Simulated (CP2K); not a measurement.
# C4H4O (furan) at B3LYP/6-31G(d) (spherical functions)

What is the energy change on altering one bond length of C4H4O (furan) at B3LYP/6-31G* (spherical functions)? 

The results are computed with CP2K 2026.2.

1 further run of the same task is left out (set aside as unsound or not needed).

**What was measured.**

NIST CCCBDB quotes, for the gas: dipole moment 0.66 D.

The results are compared with them further down.

## (1) The molecule

The species is C4H4O (9 atoms), meant as a singlet with charge 0. SMILES: `c1ccoc1`. Geometry: relaxed at PBE0-D4/def2-TZVP.

Bond lengths: C1–C2 1.427 Å, C2–C3 1.353 Å, C3–O4 1.351 Å, C1–C5 1.353 Å, O4–C5 1.351 Å, C1–H6 1.078 Å, C2–H7 1.078 Å, C3–H8 1.077 Å, C5–H9 1.077 Å. Some angles: C1–C2–C3 106.0°, C2–C1–C5 106.0°, C2–C3–O4 110.5°, C3–O4–C5 107.0°, C1–C5–O4 110.5°, C1–C2–H7 127.6°, C3–C2–H7 126.5°, C2–C1–H6 127.6°, C5–C1–H6 126.5°, C2–C3–H8 133.4°.

## (2) A single-point energy at B3LYP/6-31G(d) (spherical functions)

Contents of job.inp:

```
&FORCE_EVAL
   METHOD Quickstep
   &DFT
      BASIS_SET_FILE_NAME ./6_31gs.basis
      POTENTIAL_FILE_NAME POTENTIAL
      CHARGE 0
      MULTIPLICITY 1
      &QS
         METHOD GAPW
         EPS_DEFAULT 1.0E-10
      &END
      &MGRID
         CUTOFF 280
         REL_CUTOFF 50
         NGRIDS 4
      &END
      &POISSON
         PERIODIC NONE
         POISSON_SOLVER MULTIPOLE
      &END
      &SCF
         SCF_GUESS ATOMIC
         EPS_SCF 1.0E-07
         MAX_SCF 80
         ADDED_MOS 5
         &DIAGONALIZATION
            ALGORITHM STANDARD
         &END
         &MIXING
            METHOD DIRECT_P_MIXING
            ALPHA 0.4
         &END
      &END
      &XC
         &XC_FUNCTIONAL
            &HYB_GGA_XC_B3LYP
            &END
         &END
         &HF
            FRACTION 0.2
            &SCREENING
               EPS_SCHWARZ 1.0E-10
               SCREEN_ON_INITIAL_P F
            &END
            &INTERACTION_POTENTIAL
               POTENTIAL_TYPE COULOMB
            &END
            &MEMORY
               MAX_MEMORY 1050
            &END
         &END
      &END
      &PRINT
         &MOMENTS
            PERIODIC F
            REFERENCE COM
            MAX_MOMENT 1
         &END
         &MO ON
            ENERGIES T
            OCCUPATION_NUMBERS T
            NDIGITS 6
            &EACH
               QS_SCF 0
            &END
            ADD_LAST NUMERIC
         &END
         &LOWDIN ON
         &END
         &HIRSHFELD OFF
         &END
      &END
   &END
   &SUBSYS
      &CELL
         ABC [angstrom] 10.2 11.3 9.4
         PERIODIC NONE
      &END
      &COORD
         C      0.281100     0.977400    -0.084000
         C      0.817600    -0.248800    -0.579600
         C     -0.000500    -1.224800    -0.122600
         O     -1.001000    -0.697400     0.616400
         C     -0.817300     0.641100     0.630900
         H      0.663600     1.973100    -0.240900
         H      1.694300    -0.382300    -1.192800
         H     -0.006600    -2.296600    -0.230700
         H     -1.542600     1.212000     1.186300
      &END
      &TOPOLOGY
         &CENTER_COORDINATES
         &END
      &END
      &KIND C
         BASIS_SET 6-31Gs
         POTENTIAL ALL
         LEBEDEV_GRID 194
         RADIAL_GRID 100
      &END
      &KIND O
         BASIS_SET 6-31Gs
         POTENTIAL ALL
         LEBEDEV_GRID 194
         RADIAL_GRID 100
      &END
      &KIND H
         BASIS_SET 6-31Gs
         POTENTIAL ALL
         LEBEDEV_GRID 194
         RADIAL_GRID 100
      &END
   &END
&END

&GLOBAL
   PROJECT_NAME job
   RUN_TYPE ENERGY
   PRINT_LEVEL MEDIUM
&END
```

The run is started by

```console
$ OMP_NUM_THREADS=1 cp2k.psmp -i job.inp -o job.out
```

Log:

```text
CP2K| version string:                                       CP2K version 2026.2
[...]
 GLOBAL| Method name                                                        CP2K
[...]
 GLOBAL| Run type                                                         ENERGY
[...]
 DFT| Spin restricted Kohn-Sham (RKS) calculation                            RKS
 DFT| Multiplicity                                                             1
[...]
 DFT| Charge                                                                   0
[...]
 FUNCTIONAL| HYB_GGA_XC_B3LYP:
[...]
 QS| Method:                                                                GAPW
[...]
 QS| Density cutoff [a.u.]:                                                140.0
[...]
 QS| Relative density cutoff [a.u.]:                                        25.0
[...]
                             - Atoms:                                          9
[...]
                             - Spherical basis functions:                     78
[...]
 Number of electrons:                                                         36
[...]
     1 P_Mix/Diag. 0.40E+00    3.1     0.52065309      -231.3108761356 -2.31E+02
[...]
    19 DIIS/Diag.  0.60E-07    1.2     0.00000002      -230.0149028328 -8.53E-14
  *** SCF run converged in    19 steps ***
[...]
  Overlap energy of the core charge distribution:               0.00001166849972
  Self energy of the core charge distribution:               -195.00300253955095
  Core Hamiltonian energy:                                    -33.50449924108460
  Hartree energy:                                              70.32384826216088
  Exchange-correlation energy:                                -10.29658308244373
  Hartree-Fock Exchange energy:                                -6.08219458509704
[...]
                     Mulliken Population Analysis
 #  Atom  Element  Kind  Atomic population                           Net charge
       1     C        1          6.172272                             -0.172272
       2     C        1          6.172361                             -0.172361
       3     C        1          5.927995                              0.072005
       4     O        2          8.376245                             -0.376245
       5     C        1          5.928127                              0.071873
       6     H        3          0.863194                              0.136806
       7     H        3          0.862333                              0.137667
       8     H        3          0.848993                              0.151007
       9     H        3          0.848481                              0.151519
 # Total charge                             36.000000                  0.000000
[...]
  Dipole moment [Debye]
    X=  0.4271839E+00 Y=  0.2913799E+00 Z= -0.2610255E+00  Total=      0.5792432
 ENERGY| Total FORCE_EVAL ( QS ) energy [hartree]           -230.014902832756377
[...]
```

It took 26 s on 1 thread of Arm Neoverse V2, shared host; peak memory 0.63 GiB.

## (3) The distorted shape at the same level

Contents of molecule.xyz:

```xyz
9

C      0.643772     0.691933    -0.361717
C      1.180272    -0.534267    -0.857317
C      0.362172    -1.510267    -0.400317
O     -0.638328    -0.982867     0.338683
C     -0.454628     0.355633     0.353183
H      1.026272     1.687633    -0.518617
H      2.056972    -0.667767    -1.470517
H      0.356072    -2.582067    -0.508417
H     -1.542600     1.212000     1.186300
```

Contents of mol.inp:

```
&FORCE_EVAL
    METHOD QUICKSTEP
    &DFT
        BASIS_SET_FILE_NAME ./6_31gs.basis
        POTENTIAL_FILE_NAME POTENTIAL
        CHARGE 0
        MULTIPLICITY 1
        ! Quickstep
        &QS
            METHOD GAPW
            EPS_DEFAULT 1.0E-10
        &END QS
        &MGRID
            CUTOFF 280
            REL_CUTOFF 50
            NGRIDS 4
        &END MGRID
        &POISSON
            PERIODIC NONE
            POISSON_SOLVER MULTIPOLE
        &END POISSON
        &SCF
            SCF_GUESS ATOMIC
            EPS_SCF 1.0E-07
            MAX_SCF 150
            ADDED_MOS 3
            &DIAGONALIZATION
                ALGORITHM STANDARD
            &END DIAGONALIZATION
            &MIXING
                METHOD DIRECT_P_MIXING
                ALPHA 0.4
            &END MIXING
        &END SCF
        &XC
            &XC_FUNCTIONAL
                &HYB_GGA_XC_B3LYP
                &END HYB_GGA_XC_B3LYP
            &END XC_FUNCTIONAL
            &HF
                FRACTION 0.2
                &SCREENING
                    EPS_SCHWARZ 1.0E-10
                    SCREEN_ON_INITIAL_P F
                &END SCREENING
                &INTERACTION_POTENTIAL
                    POTENTIAL_TYPE COULOMB
                &END INTERACTION_POTENTIAL
                &MEMORY
                    MAX_MEMORY 1050
                &END MEMORY
            &END HF
        &END XC
        &PRINT
            &MOMENTS
                PERIODIC F
                REFERENCE COM
                MAX_MOMENT 1
            &END MOMENTS
            &MO ON
                ENERGIES T
                OCCUPATION_NUMBERS T
                NDIGITS 6
                &EACH
                    QS_SCF 0
                &END EACH
                ADD_LAST NUMERIC
            &END MO
            &LOWDIN ON
            &END LOWDIN
            &HIRSHFELD OFF
            &END HIRSHFELD
            &MO_MOLDEN ON
                NDIGITS 8
            &END MO_MOLDEN
        &END PRINT
    &END DFT
    ! atoms, cell and kinds
    &SUBSYS
        ! vacuum box
        &CELL
            ABC [angstrom] 10.6 11.3 9.7
            PERIODIC NONE
        &END CELL
        &TOPOLOGY
            COORD_FILE_NAME molecule.xyz
            COORD_FILE_FORMAT XYZ
            &CENTER_COORDINATES
            &END CENTER_COORDINATES
        &END TOPOLOGY
        &KIND C
            BASIS_SET 6-31Gs
            POTENTIAL ALL
            LEBEDEV_GRID 194
            RADIAL_GRID 100
        &END KIND
        &KIND O
            BASIS_SET 6-31Gs
            POTENTIAL ALL
            LEBEDEV_GRID 194
            RADIAL_GRID 100
        &END KIND
        &KIND H
            BASIS_SET 6-31Gs
            POTENTIAL ALL
            LEBEDEV_GRID 194
            RADIAL_GRID 100
        &END KIND
    &END SUBSYS
&END FORCE_EVAL

&GLOBAL
    PROJECT_NAME mol
    RUN_TYPE ENERGY
    PRINT_LEVEL MEDIUM
&END GLOBAL
```

The run is started by

```console
$ OMP_NUM_THREADS=1 cp2k.psmp mol.inp > mol.out
```

Log (excerpt; [...] marks lines left out):

```text
CP2K| version string:                                       CP2K version 2026.2
[...]
 GLOBAL| Method name                                                        CP2K
[...]
 GLOBAL| Run type                                                         ENERGY
[...]
 DFT| Spin restricted Kohn-Sham (RKS) calculation                            RKS
 DFT| Multiplicity                                                             1
[...]
 DFT| Charge                                                                   0
[...]
 FUNCTIONAL| HYB_GGA_XC_B3LYP:
[...]
 QS| Method:                                                                GAPW
[...]
 QS| Density cutoff [a.u.]:                                                140.0
[...]
 QS| Relative density cutoff [a.u.]:                                        25.0
[...]
                             - Atoms:                                          9
[...]
                             - Spherical basis functions:                     78
[...]
 Number of electrons:                                                         36
[...]
     1 P_Mix/Diag. 0.40E+00    3.0     0.51058974      -231.1408752200 -2.31E+02
[...]
    17 DIIS/Diag.  0.15E-06    1.2     0.00000004      -229.9334934304  8.53E-14
  *** SCF run converged in    17 steps ***
[...]
  Overlap energy of the core charge distribution:               0.00001045011111
  Self energy of the core charge distribution:               -195.00300253955095
  Core Hamiltonian energy:                                    -33.82985343950450
  Hartree energy:                                              70.62407707334171
  Exchange-correlation energy:                                -10.19142684230050
  Hartree-Fock Exchange energy:                                -6.04993433115482
[...]
                     Mulliken Population Analysis
 #  Atom  Element  Kind  Atomic population                           Net charge
       1     C        1          6.190642                             -0.190642
       2     C        1          6.169424                             -0.169424
       3     C        1          5.929015                              0.070985
       4     O        2          8.365193                             -0.365193
[...]
  Dipole moment [Debye]
    X=  0.6378321E+00 Y=  0.1064167E+00 Z= -0.4251405E+00  Total=      0.7738855
 ENERGY| Total FORCE_EVAL ( QS ) energy [hartree]           -229.933493430353167
[...]
```

Run time: 23 s. Hardware: 1 thread of Arm Neoverse V2, shared host; peak memory 0.65 GiB.

## (4) Outcome

At B3LYP/6-31G* (spherical functions):

| quantity | value |
| --- | --- |
| first shape: total energy | -230.01490 Eh |
| first shape: dipole moment | 0.58 D |
| first shape: HOMO energy | -6.11 eV |
| first shape: LUMO energy | 0.64 eV |
| first shape: HOMO–LUMO gap | 6.75 eV |
| distorted shape: total energy | -229.93349 Eh |
| distorted shape: dipole moment | 0.77 D |
| distorted shape: HOMO energy | -6.21 eV |
| distorted shape: LUMO energy | -0.55 eV |
| distorted shape: HOMO–LUMO gap | 5.67 eV |
| energy change with the C5–H9 bond stretched from 1.077 to 1.616 Å | 2.215 eV |

In words: With the C5–H9 bond stretched from 1.077 to 1.616 Å the energy rises by 2.22 eV (51 kcal/mol). The first shape isn't relaxed at this level, so the change isn't measured from a minimum. Experiment gives 0.66 D for the dipole moment (NIST CCCBDB), so the computed value is 0.08 D (12 %) too low.
